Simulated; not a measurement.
In DFT-LDA with PAW potentials, Ba in the bcc (W type) structure (Im-3m) relaxes to a = 4.751 Å.

Electronic character: metallic (no gap).

Measured, for comparison: a (Å) 4.995 [static lattice; 0 K; as given in Gábor I. Csonka, John P. Perdew, Adrienn Ruzsinszky et al., Physical Review B (2009), arXiv:0903.4037] against 4.751. The calculation is for a static lattice.

The LDA relaxation kept the symmetry of its start. The volume lies 14 % below the measured one (static lattice; 0 K; as given in Gábor I. Csonka, John P. Perdew, Adrienn Ruzsinszky et al., Physical Review B (2009), arXiv:0903.4037). Scalar-relativistic: spin–orbit coupling is off unless named, which matters more the heavier the elements.

Potentials: the earlier of the program's two PAW sets. The files were generated under PBE; for other functionals the program regenerates the frozen cores, and for LDA and PBEsol the local potential too.
